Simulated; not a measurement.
System: ZnGa₂Te₄ (I-4, No. 82; cell taken from a computed entry). Method: LDA (plane waves, PAW).

Numerical settings: plane-wave cutoff 520 eV, 8×8×8 k mesh, Fermi–Dirac smearing 0.01 eV, scalar-relativistic PAW data made under PBE.

Cell (relaxed with PBEsol):

```yaml
crystal:
  lattice:
    - [-2.96395, 2.96395, 5.89171]
    - [2.96395, -2.96395, 5.89171]
    - [2.96395, 2.96395, -5.89171]
  atoms:
    - { symbol: Zn, position: [0.00000, 0.00000, 0.00000] }
    - { symbol: Ga, position: [0.50000, 0.50000, 0.00000] }
    - { symbol: Ga, position: [0.25000, 0.75000, 0.50000] }
    - { symbol: Te, position: [0.40559, 0.90433, 0.04026] }
    - { symbol: Te, position: [0.09567, 0.13593, 0.50126] }
    - { symbol: Te, position: [0.86407, 0.36533, 0.95974] }
    - { symbol: Te, position: [0.63467, 0.59441, 0.49874] }
```

What does this level give for the band gap and smallest direct gap on the k points sampled?


* **band gap**: 0.91 eV
* **smallest direct gap on the k points sampled**: 1.03 eV

Measured, for comparison: band gap 1.35 eV (temperature not stated, the source names no phase, no zero-point or thermal correction; as tabulated in Kim et al. (2020), doi:10.1038/s41597-020-00723-8).

Note: cell and atoms aren't relaxed at this level (largest force component 0.07 eV/Å, pressure -1.5 GPa); this cell isn't known to be the ambient phase, and symmetry holds it in the calculation.

Spin–orbit coupling is not included; with these elements it can move the gap by several tenths of an eV or more.

Computed values are for the static lattice.

It cost about 5 core-minutes (a rough figure) of CPU time.
